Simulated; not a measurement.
# Data sheet: IrO$_{2}$ (DFT)

IrO$_{2}$:
```xyz
6
Lattice="4.4709 0.0000 0.0000 0.0000 4.4709 0.0000 0.0000 0.0000 3.1544" Properties=species:S:1:pos:R:3 pbc="T T T"
Ir     0.0000     0.0000     0.0000
Ir     2.2355     2.2355     1.5772
O      1.3812     1.3812     0.0000
O      3.6166     0.8543     1.5772
O      0.8543     3.6166     1.5772
O      3.0898     3.0898     0.0000
```

Space group P4_2/mnm (No. 136), rutile; conventional cell a = b = 4.471 Å, c = 3.154 Å, α = β = γ = 90.00°.

Method: PBEsol in a plane-wave PAW code. Structure relaxed to zero pressure with the same functional. Other levels are named where they apply.

**Cell and energy**

- Volume per atom = 10.51 Å³
- Density = 11.81 g/cm³
- Formation energy from the elements (no fitted shifts) = -841 meV/atom

**Electronic structure**

Electronic character: metallic (no gap)
Density of states at the Fermi level: 0.47 states/eV per atom (mean over ±0.08 eV)
Gap with spin–orbit coupling: none (metallic)

**Mechanics**

- Bulk modulus (Birch–Murnaghan fit) = 290 GPa
- Pressure derivative B′ = 4.7

**Charges**

- Bader charges = Ir +1.75, O -0.87 e

Measured values beside these (the calculation is for a static lattice, so differences also hold thermal and zero-point effects unless the basis says static lattice):

| quantity | measured | PBEsol | basis and source |
|---|---|---|---|
| a (Å) | 4.505 | 4.471 | room temperature; as given in Zenji Hiroi, Progress in Solid State Chemistry (2015), arXiv:1503.02262 |
| c (Å) | 3.159 | 3.154 | room temperature; as given in Zenji Hiroi, Progress in Solid State Chemistry (2015), arXiv:1503.02262 |
| ΔH_f (eV/atom) | -0.84 | -0.84 | room temperature; 298 K; sources disagree; as given in arXiv:1811.08952 |

Symmetry was held in the PBEsol relaxation. No spin polarisation was allowed. The volume moved by -16 % from the start of the relaxation. The references are the lowest solids computed at this level, not always the standard phases (solids in place of the gases). Spin–orbit coupling is left out wherever it is not named.

Potentials: the later of the program's two PAW sets.
